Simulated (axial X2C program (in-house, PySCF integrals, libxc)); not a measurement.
# Cl₂: bond curves with and without spin–orbit coupling

Aim: find the lowest determinant of Cl₂, scan the bond at several levels and fit the constants, once spin-free and once with spin–orbit coupling.

Method: all-electron X2C, Cl dyall-av3z; program: an in-house X2C program for linear molecules on PySCF integrals.

All values are calculated.

**1. Set-up**

The input, task.json:

```json
{
 "zs": [
  17,
  17
 ],
 "q": 0,
 "bas": [
  "dyall-av3z",
  "dyall-av3z"
 ],
 "levels": [
  "PBE0",
  "HF",
  "r2SCAN"
 ],
 "cc": true,
 "r0": 1.98,
 "thr": -2.0,
 "nmax": 90,
 "npts": 10,
 "nst": 2,
 "ntry": 6
}
```

Keys: zs atomic numbers; q charge; bas basis sets; levels methods (HF also brings MP2); cc coupled cluster on or off; r0 starting distance in Å; thr threshold in hartree for freezing inner shells (an s shell follows its p shell); nmax most natural virtual spinors; npts points asked for on the curve; nst determinants followed; ntry starts of the search.

Launch:

```
python so2c.py task.json out
```

Spin-free means the one-electron spin-free X2C Hamiltonian; two-component (2c) means X2C with spin–orbit coupling and atomic mean-field two-electron Coulomb and Gaunt terms. Basis: Cl dyall-av3z contracted to [9s8p3d2f]; Gaussian nuclei, density fitting. Masses: Cl 34.969 u.

Notation: σ, π±, δ± give the projection m of an orbital's angular momentum (0, ±1, ±2), α and β its spin, Λ and M_S the sums; ω is the projection of a spinor's total angular momentum and Ω the sum. Logs are in hartree.

After this run come: PBE0, spin-free; HF, spin-free; r2SCAN, spin-free; MP2 and beyond, spin-free; PBE0, 2c; HF, 2c; r2SCAN, 2c; MP2 and beyond, 2c.

Before running it: what results should come out? Wanted: for each run, Hamiltonian; Re; ωe; De.

The runs gave:

Lowest determinant that the search found at its distance, spin-free: M_S = 0, Λ = 0 (closed shell).

Lowest determinant that the search found at its distance, 2c: Ω = 0 (closed shell).

| Hamiltonian | level | Re (Å) | ωe (cm⁻¹) | De (eV) |
| --- | --- | --- | --- | --- |
| spin-free | PBE0 | 1.994 | 574 | 2.51 |
| spin-free | HF | 1.985 | 610 | 0.743 |
| spin-free | MP2 | 1.998 | 569 | 2.50 |
| spin-free | CCSD | 2.012 | 553 | 2.18 |
| spin-free | CCSD(T) | 2.020 | 537 | 2.31 |
| spin-free | r2SCAN | 2.007 | 550 | 2.51 |
| 2c | PBE0 | 1.994 | 573 | 2.50 |
| 2c | HF | 1.985 | 610 | 0.624 |
| 2c | MP2 | 1.999 | 569 | 2.43 |
| 2c | CCSD | 2.012 | 553 | 2.11 |
| 2c | CCSD(T) | 2.020 | 537 | 2.25 |
| 2c | r2SCAN | 2.008 | 549 | 2.51 |

Measured (Huber and Herzberg, Constants of Diatomic Molecules, 1979): Re = 1.9879 Å, ωe = 559.72 cm⁻¹.

Differences from the measured constants (2c results):

```tsv
level	Re (mÅ)	ωe (%)
PBE0	+6	+2.4
HF	-3	+9.0
MP2	+11	+1.7
CCSD	+24	-1.2
CCSD(T)	+32	-4.1
r2SCAN	+20	-1.8
```

What this shows: Against the measured constants, the bond length is nearest at HF (-3 mÅ) and farthest at CCSD(T) (+32 mÅ); the wavenumber is nearest at CCSD (-1.2 %) and farthest at HF (+9.0 %). At CCSD(T), going from spin-free to two-component changes Re by 0 mÅ, ωe by -0.1 %; the spin-free picture holds up (part of it comes from the scalar share of the two-electron terms). De moves by -0.07 eV; both De rest on single-determinant atoms, which can miss part of an open shell's spin–orbit lowering.

De refers to Cl + Cl, each in the lowest determinant found, which need not be this curve's own limit. Each curve is one determinant whose occupation by symmetry is held fixed; it was picked as the lowest of a PBE0 search that is not exhaustive. Closed shells are restricted here (equal orbitals for both partners), which fails at long range if the bond breaks into open shells. De is counted from the lowest determinant-based energies of the atoms at the same level, without counterpoise correction. CCSD and (T) use frozen natural virtuals with an MP2 correction for the truncation. The meta-GGAs lack a current-density term, which matters for open shells with orbital currents, atoms included.

**Sources of the measured values.**

From Huber and Herzberg, Constants of Diatomic Molecules, 1979, for the gas: bond length Re 1.9879 Å; harmonic wavenumber ωe 559.72 cm⁻¹.

Run times: 11 timed runs behind this (inputs of 2 atoms) needed 0.77 to 33 s of wall time each (median 2.9 s), on one thread of AMD EPYC 7B13 (Zen 3). The hosts were shared, so the times are rough.
